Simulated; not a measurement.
# NS (doublet): from Hartree-Fock to the top rungs at distance N1–S2 = 1.831 Å, 6-31G, part 2 of 2

Gaussian basis; 6-31G, core rule «outside noble gas», up to 6 orbitals frozen. Earlier steps stand in the parts before.

## Step 11: CCSDTQ on UHF

The input, in.yaml:

```yaml
crystal:
  periodic: [false, false, false]
  atoms:
    - {symbol: N, position_ang: [0.000000, 0.000000, 0.000000]}
    - {symbol: S, position_ang: [0.000000, 0.000000, 1.831000]}
basis:
  gaussian: {orbitals: 6-31G}
magnetization: {spin_polarized: true, initial_magnetization: 1}
correlation: {method: ccsdtq, electrons: outside_noble_gas}
```

The run is started by

```
$ dft run in.yaml --threads 1 --pin off --events-out ev --progress --plain --max-ram 2393MiB
```

Standard output (excerpt; [...] marks lines left out):

```text
Functional definition: HF
  name "HF"
  cite "Fock, Z. Phys. 61, 126 (1930) doi:10.1007/BF01340294"
  parent pbe
[...]
458 factors; integrals over basis functions are off by at most 4.0e-8 eV
[...]
mean field -12295.18874110 eV, -451.8398522571 hartree, gradient 1.7e-6 eV, S^2 1.744422; 11 other end points of the search recorded, 0 dependent functions left out
determinant -12295.18874110 eV, -451.8398522571 hartree, with singles and doubles -12298.70037451 eV, -451.9689024047 hartree
determinant -12294.15314308 eV, -451.8017947320 hartree, with singles and doubles -12298.53955312 eV, -451.9629923275 hartree
determinant -12293.28874972 eV, -451.7700288617 hartree, with singles and doubles -12296.72434546 eV, -451.8962846764 hartree
determinant -12292.89083420 eV, -451.7554057363 hartree, with singles and doubles -12298.49608694 eV, -451.9613949749 hartree
[...]
determinant -12295.18874110 eV, -451.8398522571 hartree, with singles and doubles -12298.89589906 eV, -451.9760877995 hartree
determinant -12294.15314308 eV, -451.8017947320 hartree, with singles and doubles -12298.84359914 eV, -451.9741658127 hartree
determinant -12292.89083420 eV, -451.7554057363 hartree, with singles and doubles -12298.61799739 eV, -451.9658751014 hartree
determinant -12293.19156978 eV, -451.7664575650 hartree, with singles and doubles -12298.74370373 eV, -451.9704947241 hartree
6 core orbitals not correlated: weight in the atoms' cores, before any rotation towards them, 1.000 or more for the frozen orbitals, at most 0.000 for the correlated occupied ones
reference -12295.18874110 eV, -451.8398522571 hartree; 6, 5 occupied and 10, 11 virtual orbitals, 458 factors
second order -2.49041138 eV of doubles, -0.00000000 eV of singles
cycle   1  -2.78413223 eV  change   -2.9e-1 eV  update   9.8e-2
[...]
cycle  36  -3.99031446 eV  change   -1.8e-7 eV  update   3.8e-7
Total energy: -12299.17905556 eV, -451.9864936088 hartree
```

Run time: 40 s. Hardware: 1 thread of AMD EPYC 9R45, shared host; peak memory 0.49 GiB.

From the report: ⟨S²⟩ of the determinant 1.744 (pure doublet: 0.75); correlation -3.9903 eV; T1 0.117; largest double amplitude 0.38. The determinant is far from a pure spin state, so its energy mixes those of several spin states (harmless only where they are near-degenerate, as at dissociation).

## Step 12: CASSCF and MRCISD+Q, 3 electrons in 3 orbitals

The input, in.yaml:

```yaml
crystal:
  periodic: [false, false, false]
  atoms:
    - {symbol: N, position_ang: [0.000000, 0.000000, 0.000000]}
    - {symbol: S, position_ang: [0.000000, 0.000000, 1.831000]}
basis:
  gaussian: {orbitals: 6-31G}
magnetization: {spin_polarized: false, initial_magnetization: 1}
correlation: {method: fic_mrcisd_q, electrons: outside_noble_gas, active_space: {window: {electrons: 3, orbitals: 3}}}
```

Same command.

Standard output (excerpt; [...] marks lines left out):

```text
Functional definition: HF
  name "HF"
  cite "Fock, Z. Phys. 61, 126 (1930) doi:10.1007/BF01340294"
  parent pbe
[...]
272 factors; integrals over basis functions are off by at most 1.8e-4 eV
[...]
mean field -12293.13642321 eV, -451.7644309659 hartree, gradient 2.7e-6 eV, S^2 0.750000; 6 other end points of the search recorded, 0 dependent functions left out
reference -12293.13642321 eV, -451.7644309659 hartree; 12, 11 occupied and 10, 11 virtual orbitals, 272 factors
state -12295.24432967 eV, -451.8418950995 hartree
contracted CI cycle   1: correlation 0.00000000 eV, 0.0000000000 hartree, residual 1.35e1 eV
contracted CI cycle   2: correlation -3.10214435 eV, -0.1140017022 hartree, residual 3.05e0 eV
contracted CI cycle   3: correlation -3.31771900 eV, -0.1219239245 hartree, residual 1.25e0 eV
contracted CI cycle   4: correlation -3.35819753 eV, -0.1234114831 hartree, residual 5.54e-1 eV
[...]
contracted CI cycle  18: correlation -4.48285963 eV, -0.1647420530 hartree, residual 1.21e-3 eV
contracted CI cycle  19: correlation -4.48285968 eV, -0.1647420546 hartree, residual 6.86e-4 eV
contracted CI cycle  20: correlation -4.48285969 eV, -0.1647420552 hartree, residual 3.60e-4 eV
contracted CI cycle  21: correlation -4.48285970 eV, -0.1647420553 hartree, residual 1.26e-4 eV
contracted CI cycle  22: correlation -4.48285970 eV, -0.1647420553 hartree, residual 4.34e-5 eV
state -12293.24349109 eV, -451.7683656378 hartree; corrected -12299.60710883 eV, -452.0022242762 hartree
state -12293.24349109 eV, -451.7683656378 hartree; corrected -12299.60710883 eV, -452.0022242762 hartree
the orbitals are reached from a further start. From the first start the search ends at -12295.24432712 eV, -451.8418950058 hartree
WARN: the results are in doubt because another end's mean lies 2.001 eV lower, and its corrected mean 0.660 eV higher
Total energy: -12299.60710883 eV, -452.0022242762 hartree
In doubt: another end's mean lies 2.001 eV lower, and its corrected mean 0.660 eV higher
```

Run time: 0.57 s. Hardware: 1 thread of AMD EPYC 9R45, shared host.

From the report: 2 determinants; active occupations 1.97, 1.00, 0.03. Mind the lines of doubt at the end of the log.

## Step 13: CASSCF and NEVPT2, 3 electrons in 3 orbitals

The input, in.yaml:

```yaml
crystal:
  periodic: [false, false, false]
  atoms:
    - {symbol: N, position_ang: [0.000000, 0.000000, 0.000000]}
    - {symbol: S, position_ang: [0.000000, 0.000000, 1.831000]}
basis:
  gaussian: {orbitals: 6-31G}
magnetization: {spin_polarized: false, initial_magnetization: 1}
correlation: {method: sc_nevpt2, electrons: outside_noble_gas, active_space: {window: {electrons: 3, orbitals: 3}}}
```

Launched as before.

Standard output (excerpt; [...] marks lines left out):

```text
Functional definition: HF
  name "HF"
  cite "Fock, Z. Phys. 61, 126 (1930) doi:10.1007/BF01340294"
  parent pbe
[...]
272 factors; integrals over basis functions are off by at most 1.8e-4 eV
[...]
mean field -12293.13642321 eV, -451.7644309659 hartree, gradient 2.7e-6 eV, S^2 0.750000; 6 other end points of the search recorded, 0 dependent functions left out
reference -12293.13642321 eV, -451.7644309659 hartree; 12, 11 occupied and 10, 11 virtual orbitals, 272 factors
state -12295.24432967 eV, -451.8418950995 hartree
state -12295.24432967 eV, -451.8418950995 hartree; corrected -12298.28605318 eV, -451.9536763767 hartree
state -12293.24349109 eV, -451.7683656378 hartree
state -12293.24349109 eV, -451.7683656378 hartree; corrected -12296.76482159 eV, -451.8977721469 hartree
state -12295.24432967 eV, -451.8418950995 hartree; corrected -12298.28605318 eV, -451.9536763767 hartree
Total energy: -12298.28605318 eV, -451.9536763767 hartree
```

It took 0.27 s on 1 thread of AMD EPYC 9R45, shared host.

From the report: 5 determinants; active occupations 1.60, 1.00, 0.40.

## Step 14: CASSCF and MRCISD+Q, 11 electrons in 8 orbitals

The input, in.yaml:

```yaml
crystal:
  periodic: [false, false, false]
  atoms:
    - {symbol: N, position_ang: [0.000000, 0.000000, 0.000000]}
    - {symbol: S, position_ang: [0.000000, 0.000000, 1.831000]}
basis:
  gaussian: {orbitals: 6-31G}
magnetization: {spin_polarized: false, initial_magnetization: 1}
correlation: {method: fic_mrcisd_q, electrons: outside_noble_gas, active_space: {window: {electrons: 11, orbitals: 8}, shells: [{species: "N", l: s, shell: 2}, {species: "N", l: p, shell: 2}, {species: S, l: s, shell: 3}, {species: S, l: p, shell: 3}]}}
```

Launched as before.

Standard output (excerpt; [...] marks lines left out):

```text
Functional definition: HF
  name "HF"
  cite "Fock, Z. Phys. 61, 126 (1930) doi:10.1007/BF01340294"
  parent pbe
[...]
458 factors; integrals over basis functions are off by at most 4.0e-8 eV
[...]
mean field -12293.13663583 eV, -451.7644387796 hartree, gradient 2.7e-6 eV, S^2 0.750000; 6 other end points of the search recorded, 0 dependent functions left out
reference -12293.13663583 eV, -451.7644387796 hartree; 12, 11 occupied and 10, 11 virtual orbitals, 458 factors
state -12297.18912685 eV, -451.9133650775 hartree
contracted CI cycle   1: correlation 0.00000000 eV, 0.0000000000 hartree, residual 1.09e1 eV
contracted CI cycle   2: correlation -1.82279699 eV, -0.0669865539 hartree, residual 2.22e0 eV
contracted CI cycle   3: correlation -1.90062961 eV, -0.0698468500 hartree, residual 5.15e-1 eV
contracted CI cycle   4: correlation -1.90518683 eV, -0.0700143247 hartree, residual 1.38e-1 eV
contracted CI cycle   5: correlation -1.90546722 eV, -0.0700246288 hartree, residual 3.18e-2 eV
contracted CI cycle   6: correlation -1.90548327 eV, -0.0700252187 hartree, residual 7.56e-3 eV
contracted CI cycle   7: correlation -1.90548407 eV, -0.0700252481 hartree, residual 1.94e-3 eV
contracted CI cycle   8: correlation -1.90548413 eV, -0.0700252502 hartree, residual 4.54e-4 eV
state -12297.18912685 eV, -451.9133650775 hartree; corrected -12299.16006766 eV, -451.9857958165 hartree
Total energy: -12299.16006766 eV, -451.9857958165 hartree
Checks for a lower state left out: starts, orbital_swaps
```

Wall time 0.96 s (1 thread of AMD EPYC 9R45, shared host).

From the report: 392 determinants; active occupations 2.00, 1.99, 1.96, 1.92, 1.77, 1.04, 0.24, 0.09.

## Step 15: CASSCF and NEVPT2, 11 electrons in 8 orbitals

The input, in.yaml:

```yaml
crystal:
  periodic: [false, false, false]
  atoms:
    - {symbol: N, position_ang: [0.000000, 0.000000, 0.000000]}
    - {symbol: S, position_ang: [0.000000, 0.000000, 1.831000]}
basis:
  gaussian: {orbitals: 6-31G}
magnetization: {spin_polarized: false, initial_magnetization: 1}
correlation: {method: sc_nevpt2, electrons: outside_noble_gas, active_space: {window: {electrons: 11, orbitals: 8}, shells: [{species: "N", l: s, shell: 2}, {species: "N", l: p, shell: 2}, {species: S, l: s, shell: 3}, {species: S, l: p, shell: 3}]}}
```

The command is unchanged.

Standard output (excerpt; [...] marks lines left out):

```text
Functional definition: HF
  name "HF"
  cite "Fock, Z. Phys. 61, 126 (1930) doi:10.1007/BF01340294"
  parent pbe
[...]
458 factors; integrals over basis functions are off by at most 4.0e-8 eV
[...]
mean field -12293.13663583 eV, -451.7644387796 hartree, gradient 2.7e-6 eV, S^2 0.750000; 6 other end points of the search recorded, 0 dependent functions left out
reference -12293.13663583 eV, -451.7644387796 hartree; 12, 11 occupied and 10, 11 virtual orbitals, 458 factors
state -12297.18912685 eV, -451.9133650775 hartree
state -12297.18912685 eV, -451.9133650775 hartree; corrected -12298.68246185 eV, -451.9682441267 hartree
Total energy: -12298.68246185 eV, -451.9682441267 hartree
Checks for a lower state left out: starts, orbital_swaps
```

It took 0.51 s on 1 thread of AMD EPYC 9R45, shared host.

From the report: 392 determinants; active occupations 2.00, 1.99, 1.96, 1.92, 1.77, 1.04, 0.24, 0.09.

## Step 16: Full CI

The input, in.yaml:

```yaml
crystal:
  periodic: [false, false, false]
  atoms:
    - {symbol: N, position_ang: [0.000000, 0.000000, 0.000000]}
    - {symbol: S, position_ang: [0.000000, 0.000000, 1.831000]}
basis:
  gaussian: {orbitals: 6-31G}
magnetization: {spin_polarized: false, initial_magnetization: 1}
correlation: {method: fci, electrons: outside_noble_gas}
```

Same command.

Standard output (excerpt; [...] marks lines left out):

```text
Functional definition: HF
  name "HF"
  cite "Fock, Z. Phys. 61, 126 (1930) doi:10.1007/BF01340294"
  parent pbe
[...]
458 factors; integrals over basis functions are off by at most 4.0e-8 eV
[...]
mean field -12293.13663583 eV, -451.7644387796 hartree, gradient 2.7e-6 eV, S^2 0.750000; 6 other end points of the search recorded, 0 dependent functions left out
[...]
determinant -12293.13663583 eV, -451.7644387796 hartree, with singles and doubles -12298.75115808 eV, -451.9707686666 hartree
determinant -12291.23348122 eV, -451.6944991377 hartree, with singles and doubles -12294.98558079 eV, -451.8323862533 hartree
determinant -12289.91303796 eV, -451.6459737426 hartree, with singles and doubles -12294.46107949 eV, -451.8131111864 hartree
determinant -12293.13663583 eV, -451.7644387796 hartree, with singles and doubles -12298.76385357 eV, -451.9712352171 hartree
unrestricted determinant -12295.18874110 eV, -451.8398522571 hartree, S^2 1.7444
6 core orbitals not correlated: weight in the atoms' cores, before any rotation towards them, 1.000 or more for the frozen orbitals, at most 0.000 for the correlated occupied ones
reference -12293.13663583 eV, -451.7644387796 hartree; 6, 5 occupied and 10, 11 virtual orbitals, 458 factors
state -12299.18666996 eV, -451.9867734329 hartree
Total energy: -12299.18666996 eV, -451.9867734329 hartree
```

Run time: 2.6 min. Hardware: 1 thread of AMD EPYC 9R45, shared host; peak memory 1 GiB.

From the report: 8,744,736 determinants, symmetry B1.

## Step 17: Natural occupations

Natural occupations of the FCI state about the gap (report; correlated orbitals 2 to 11): 1.976, 1.943, 1.912, 1.764, 1.035, 0.237, 0.088, 0.013, 0.012, 0.008. The count of effectively unpaired electrons, Σ n²(2 − n)², is 1.42; a single determinant of this spin has 1.

## Step 18: Misses and costs

The yardstick is full CI for this spin, exact in this basis with these frozen cores. Rows without a time come out of other runs: HF, MP2 and CCSD of CCSD(T), CCSDT of CCSDT(Q), CASSCF and MRCISD of the multireference runs.

Differences are taken before rounding.

```
          method  energy from the lowest RHF (kJ/mol)  from FCI (kJ/mol)     time
             RHF                                  0.0             +583.8         
             UHF                               -198.0             +385.8         
            RMP2                               -515.4              +68.4         
            UMP2                               -438.3             +145.5         
            CISD                               -491.7              +92.1   0.39 s
           RCCSD                               -543.0              +40.8         
           UCCSD                               -555.7              +28.1         
        RCCSD(T)                               -574.2               +9.5   0.72 s
        UCCSD(T)                               -572.3              +11.4   0.75 s
         BCCD(T)                               -572.7              +11.1   0.75 s
          RCCSDT                               -577.0               +6.7         
          UCCSDT                               -577.7               +6.0         
          CISDTQ                               -576.7               +7.0      8 s
       RCCSDT(Q)                               -581.5               +2.3    2.8 s
       UCCSDT(Q)                               -583.4               +0.4    2.7 s
         RCCSDTQ                               -582.3               +1.4     38 s
         UCCSDTQ                               -583.0               +0.7     40 s
     CASSCF pair                               -203.4             +380.4         
     NEVPT2 pair                               -496.9              +86.9   0.27 s
  CASSCF valence                               -391.0             +192.7         
  NEVPT2 valence                               -535.1              +48.6   0.51 s
  MRCISD valence                               -574.9               +8.9         
MRCISD+Q valence                               -581.2               +2.6   0.96 s
             FCI                               -583.8                  0  2.6 min
```

Among the levels timed on like hardware and quicker than the yardstick, those that no quicker one beats, quickest first: NEVPT2 pair (0.27 s, +86.9 kJ/mol); NEVPT2 valence (0.51 s, +48.6 kJ/mol); RCCSD(T) (0.72 s, +9.5 kJ/mol); MRCISD+Q valence (0.96 s, +2.6 kJ/mol); UCCSDT(Q) (2.7 s, +0.4 kJ/mol). Runs this short are mostly start-up, so their order is noise.

Not comparable, so not listed: CASSCF and MRCISD+Q, 3 electrons in 3 orbitals (they don't share determinant, frozen orbitals or solution with the rows shown, or repeat one).


## Step 19: Summary of results

The summary covers parts 1 to 2.

```
                         quantity                                                     value
         FCI below the RHF energy                                                -6.0502 eV
                    RMP2 from FCI                                              +68.4 kJ/mol
                    UMP2 from FCI                                             +145.5 kJ/mol
                   RCCSD from FCI                                              +40.8 kJ/mol
                RCCSD(T) from FCI                                               +9.5 kJ/mol
                UCCSD(T) from FCI                                              +11.4 kJ/mol
               RCCSDT(Q) from FCI                                               +2.3 kJ/mol
               UCCSDT(Q) from FCI                                               +0.4 kJ/mol
             NEVPT2 pair from FCI                                              +86.9 kJ/mol
          NEVPT2 valence from FCI                                              +48.6 kJ/mol
        MRCISD+Q valence from FCI                                               +2.6 kJ/mol
levels within 1 kcal/mol (43 meV)  RCCSDT(Q), UCCSDT(Q), RCCSDTQ, UCCSDTQ, MRCISD+Q valence
                    T1 diagnostic                                                     0.074
   effectively unpaired electrons                                                      1.42
```

In words: RCCSD(T) lands +9.5 kJ/mol from the yardstick (1.6 % of the correlation energy). The occupations show some static correlation. Of the multireference levels listed MRCISD+Q valence comes nearest in total energy (+2.6 kJ/mol), which doesn't show that its space is the better one. These misses are within one basis, not against nature; the frozen cores of restricted and unrestricted runs differ, which can shift their rows.
